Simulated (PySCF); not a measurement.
**naphthalene (C10H8): NMR shifts and electronic excitations in gas and solvents**

Aim: compute the NMR shifts and electronic excitations of naphthalene (C10H8) (`c1ccc2ccccc2c1`), and see what a dielectric continuum does where one was used.

Programs: PySCF 2.14.0, with density-fitted response routines of our own. Each step states its level of theory. These are calculated values for one molecule, in the gas phase or a continuum, unless marked as measured. Atoms count from 0, in the outputs and in this text.

**The experiment to reproduce.**

From Muller, Mokrushina, Arlt, J. Chem. Eng. Data 57 (2012) 1231, supporting information: dipole moment (phase not stated) 0 D.

NIST CCCBDB Release 22 (SRD 101), experimental polarizabilities reports, for the gas: polarisability 17.4 Å³.

The runs below are set against these values where they give the same quantity.

### Step 1. The starting structure

18 atoms, charge 0, multiplicity 1; geometry from: GFN2-xTB.

Bonds of the start (Å): C0–C1 1.40, C1–C2 1.37, C2–C3 1.41, C3–C4 1.41, C4–C5 1.37, C5–C6 1.40, C6–C7 1.37, C7–C8 1.41, C8–C9 1.41, C9–C0 1.37, C8–C3 1.42, C0–H10 1.08, C1–H11 1.08, C2–H12 1.08, C4–H13 1.08, C5–H14 1.08, C6–H15 1.08, C7–H16 1.08, C9–H17 1.08.

### Step 2. Geometry optimisation at PBE0-D3(BJ)/def2-SVP

What the job is given:

```
{"job": {"xc": "PBE0", "basis": "def2-SVP", "d3": "d3bj", "grid": 1, "kind": "geom"}, "charge": 0, "multiplicity": 1}
C      2.257341     1.105082    -0.049741
C      2.498055    -0.275170     0.041406
C      1.454524    -1.156274     0.087771
C      0.121107    -0.697745     0.044054
C     -0.978228    -1.580556     0.087827
C     -2.258342    -1.104413     0.046067
C     -2.499108     0.275894    -0.041465
C     -1.455659     1.156889    -0.087520
C     -0.122326     0.698145    -0.047101
C      0.977093     1.581014    -0.091860
H      3.094736     1.787118    -0.084977
H      3.516953    -0.633330     0.074467
H      1.635823    -2.219666     0.160203
H     -0.788565    -2.642678     0.155696
H     -3.095417    -1.786411     0.080195
H     -3.517699     0.634569    -0.071769
H     -1.636291     2.220602    -0.155291
H      0.787244     2.643248    -0.159619
```

What it wrote:

```text
step   0  E = -385.17667370  max force = 0.008595
step   1  E = -385.17832734  max force = 0.001436
step   2  E = -385.17833663  max force = 0.000268
optimisation converged
```

Run time: 39 s. Hardware: 1 thread, shared host.

Relaxation path:

```
step  energy from step 0 (eV)  largest force component (eV/Å)
   0                   0.0000                          0.4420
   1                  -0.0450                          0.0738
   2                  -0.0453                          0.0138
```

Distances of close pairs at the start and the end, largest changes first:

```csv
bond,before (Å),after (Å),change (Å)
C5–H14,1.080,1.093,+0.012
C6–H15,1.080,1.093,+0.012
C4–H13,1.081,1.093,+0.012
C7–H16,1.081,1.093,+0.012
C2–H12,1.081,1.093,+0.012
C9–H17,1.081,1.093,+0.012
C1–H11,1.081,1.093,+0.012
C0–H10,1.081,1.093,+0.012
```

The end geometry stands in the next job.

| at the end point | value |
| --- | --- |
| point group (found at 0.08 Å tolerance) | D2h |
| rotational constants (GHz, main isotopes) | 3.122, 1.234, 0.884 |
| dipole moment (D) | 0.00 |

### Step 3. Shielding tensors: PBE0/pcSseg-1 in chloroform

What the job is given:

```
{"job": {"kind": "nmr", "xc": "PBE0", "basis": "pcSseg-1", "solvent": "chloroform", "pop": true}, "charge": 0, "multiplicity": 1}
C      2.270307     1.117522    -0.054551
C      2.516305    -0.272497     0.034995
C      1.467665    -1.160940     0.081075
C      0.125219    -0.703067     0.040532
C     -0.978475    -1.593733     0.086425
C     -2.268369    -1.118827     0.045467
C     -2.514613     0.271177    -0.043916
C     -1.466325     1.160049    -0.090060
C     -0.123748     0.702552    -0.049686
C      0.980475     1.592584    -0.095591
H      3.111526     1.813751    -0.090831
H      3.545327    -0.638305     0.067336
H      1.654669    -2.235879     0.150127
H     -0.784880    -2.667503     0.155434
H     -3.109481    -1.815190     0.081654
H     -3.543744     0.636699    -0.076018
H     -1.653703     2.234936    -0.158935
H      0.787259     2.666414    -0.164711
```

With the program's defaults for keys left out, this is: GIAO PBE0/pcSseg-1 NMR shielding, non-relativistic, IEF-PCM chloroform.

What it wrote:

```text
coarse grid: 15824 points
cycle   1  E = -385.2889132375  dE =  1.784e+00  |g| = 3.438e-01  |ddm| = 4.418e+00
cycle   2  E = -385.3004196627  dE = -1.151e-02  |g| = 3.017e-01  |ddm| = 9.573e-01
cycle   3  E = -385.3251161704  dE = -2.470e-02  |g| = 2.423e-02  |ddm| = 3.499e-01
cycle   4  E = -385.3251444162  dE = -2.825e-05  |g| = 2.126e-02  |ddm| = 4.388e-02
cycle   5  E = -385.3252552906  dE = -1.109e-04  |g| = 4.763e-03  |ddm| = 2.167e-02
cycle   6  E = -385.3252608083  dE = -5.518e-06  |g| = 1.264e-03  |ddm| = 5.599e-03
final grid: 155056 points
cycle   7  E = -385.3841472256  dE = -3.945e-05  |g| = 7.329e-03  |ddm| = 6.702e-02
cycle   8  E = -385.3841470225  dE =  2.031e-07  |g| = 7.532e-03  |ddm| = 1.934e-02
cycle   9  E = -385.3841623091  dE = -1.529e-05  |g| = 1.222e-03  |ddm| = 1.013e-02
cycle  10  E = -385.3841626820  dE = -3.729e-07  |g| = 2.458e-04  |ddm| = 1.296e-03
cycle  11  E = -385.3841626961  dE = -1.416e-08  |g| = 8.620e-05  |ddm| = 2.753e-04
cycle  12  E = -385.3841626979  dE = -1.716e-09  |g| = 2.090e-05  |ddm| = 8.259e-05
cycle  13  E = -385.3841626980  dE = -1.016e-10  |g| = 9.657e-07  |ddm| = 1.966e-05
converged SCF energy = -385.3841626980

GIAO shielding tensors (ppm)
atom      isotropic    diamagn.    paramagn.     s11        s22        s33       span
  0 C       52.558     253.806    -201.249    -56.786     38.867    175.592    232.378
  1 C       52.544     253.817    -201.272    -56.826     38.868    175.591    232.417
  2 C       50.428     248.859    -198.431    -51.447     40.909    161.822    213.269
  3 C       47.743     255.059    -207.316    -25.087    -23.974    192.291    217.379
  4 C       50.426     248.859    -198.433    -51.436     40.880    161.833    213.268
  5 C       52.554     253.804    -201.249    -56.790     38.855    175.598    232.387
  6 C       52.542     253.814    -201.271    -56.821     38.865    175.584    232.405
  7 C       50.460     248.862    -198.402    -51.390     40.894    161.875    213.265
  8 C       47.763     255.042    -207.280    -25.063    -23.935    192.286    217.349
  9 C       50.462     248.854    -198.392    -51.352     40.859    161.879    213.231
 10 H       23.415      29.099      -5.684     19.151     24.526     26.567      7.416
 11 H       23.415      29.100      -5.685     19.153     24.523     26.569      7.416
 12 H       23.092      31.375      -8.283     18.144     23.720     27.412      9.269
 13 H       23.091      31.375      -8.284     18.143     23.719     27.410      9.267
 14 H       23.415      29.099      -5.684     19.152     24.526     26.568      7.417
 15 H       23.415      29.100      -5.685     19.151     24.524     26.569      7.418
 16 H       23.092      31.372      -8.280     18.145     23.723     27.409      9.264
 17 H       23.093      31.371      -8.278     18.143     23.726     27.411      9.268
```

Run time: 31 s. Hardware: 1 thread, shared host.

The references, computed at this level on geometries of the same kind, shield at (ppm): 1H TMS 31.25, 13C TMS 185.2. Their shielding less the atom's gives the shift. The references are single molecules in the same continuum. Atoms listed in one row are averaged.

```
             atoms                  environment  σ (ppm)  δ (ppm)
            C3, C8  ring-fusion aromatic carbon     47.8    137.4
    C2, C4, C7, C9                  aromatic CH     50.4    134.7
    C0, C1, C5, C6                  aromatic CH     52.5    132.6
H12, H13, H16, H17   hydrogen on an aromatic CH    23.09     8.16
H10, H11, H14, H15   hydrogen on an aromatic CH    23.42     7.83
```

Charges from the same density, by scheme (e):

```csv
atoms,Mulliken,IAO,Hirshfeld,ESP fit
"C0, C1, C5, C6",-0.08,-0.16,-0.05,-0.14
"C2, C4, C7, C9",-0.05,-0.15,-0.05,-0.32
"C3, C8",-0.14,-0.01,-0.01,0.22
```

Mayer bond orders: C0–C1 1.30, C1–C2 1.55, C2–C3 1.27, C3–C4 1.27, C4–C5 1.55, C5–C6 1.30, C6–C7 1.55, C7–C8 1.27, C8–C9 1.27, C9–C0 1.55, C8–C3 1.25.

Ring of atoms C0, C1, C2, C3, C8, C9: NICS(0) -8.9, NICS(1) -11.9, NICS(1)zz -29.4 ppm (means of both faces).

Ring of atoms C3, C4, C5, C6, C7, C8: NICS(0) -8.8, NICS(1) -11.9, NICS(1)zz -29.4 ppm (means of both faces).

### Step 4. Shielding tensors: PBE0/pcSseg-1 in dimethylsulfoxide

The job, as its differences from that of step 3:

```diff
@@ -1,2 +1,2 @@
-{"job": {"kind": "nmr", "xc": "PBE0", "basis": "pcSseg-1", "solvent": "chloroform", "pop": true}, "charge": 0, "multiplicity": 1}
+{"job": {"kind": "nmr", "xc": "PBE0", "basis": "pcSseg-1", "solvent": "dimethylsulfoxide", "pop": false}, "charge": 0, "multiplicity": 1}
 C      2.270307     1.117522    -0.054551
```

Method: GIAO PBE0/pcSseg-1 NMR shielding, non-relativistic, IEF-PCM dimethylsulfoxide.

What it wrote:

```text
coarse grid: 15824 points
cycle   1  E = -385.2923141257  dE =  1.780e+00  |g| = 3.385e-01  |ddm| = 4.418e+00
cycle   2  E = -385.3048302925  dE = -1.252e-02  |g| = 2.890e-01  |ddm| = 8.969e-01
cycle   3  E = -385.3274130136  dE = -2.258e-02  |g| = 2.697e-02  |ddm| = 3.179e-01
cycle   4  E = -385.3274234597  dE = -1.045e-05  |g| = 2.573e-02  |ddm| = 4.572e-02
cycle   5  E = -385.3275973285  dE = -1.739e-04  |g| = 3.840e-03  |ddm| = 2.582e-02
cycle   6  E = -385.3276009003  dE = -3.572e-06  |g| = 8.333e-04  |ddm| = 4.621e-03
final grid: 155056 points
cycle   7  E = -385.3864536507  dE = -4.059e-05  |g| = 6.958e-03  |ddm| = 6.797e-02
cycle   8  E = -385.3864557162  dE = -2.065e-06  |g| = 6.565e-03  |ddm| = 1.676e-02
cycle   9  E = -385.3864674305  dE = -1.171e-05  |g| = 7.183e-04  |ddm| = 8.221e-03
cycle  10  E = -385.3864675439  dE = -1.135e-07  |g| = 2.254e-04  |ddm| = 8.568e-04
cycle  11  E = -385.3864675561  dE = -1.219e-08  |g| = 6.473e-05  |ddm| = 2.406e-04
cycle  12  E = -385.3864675570  dE = -9.416e-10  |g| = 2.433e-05  |ddm| = 7.136e-05
converged SCF energy = -385.3864675570

GIAO shielding tensors (ppm)
atom      isotropic    diamagn.    paramagn.     s11        s22        s33       span
  0 C       52.242     253.781    -201.540    -57.173     37.740    176.158    233.331
  1 C       52.229     253.792    -201.562    -57.210     37.741    176.158    233.368
  2 C       50.301     248.528    -198.227    -51.519     39.829    162.594    214.113
  3 C       47.963     255.247    -207.284    -24.928    -23.629    192.447    217.374
  4 C       50.298     248.526    -198.228    -51.509     39.800    162.603    214.112
  5 C       52.238     253.779    -201.540    -57.176     37.727    176.164    233.340
  6 C       52.228     253.789    -201.561    -57.205     37.738    176.151    233.356
  7 C       50.334     248.531    -198.197    -51.460     39.815    162.647    214.107
  8 C       47.983     255.230    -207.247    -24.903    -23.591    192.442    217.345
  9 C       50.335     248.521    -198.186    -51.425     39.781    162.648    214.073
 10 H       23.324      29.071      -5.747     19.048     24.458     26.465      7.417
 11 H       23.324      29.072      -5.748     19.050     24.455     26.466      7.416
 12 H       22.990      31.300      -8.310     18.000     23.680     27.290      9.289
 13 H       22.989      31.301      -8.312     18.001     23.679     27.288      9.287
 14 H       23.324      29.072      -5.747     19.049     24.458     26.466      7.417
 15 H       23.324      29.072      -5.748     19.049     24.456     26.467      7.418
 16 H       22.990      31.298      -8.308     18.002     23.683     27.286      9.284
 17 H       22.991      31.297      -8.305     18.000     23.686     27.288      9.288
```

It took 27 s on 1 thread, shared host.

In short: δ C3 137.5, C2 135.2, C0 133.2, H12 8.25, H10 7.91 ppm (means over like atoms).

(Part 1 of 2 ends here.)
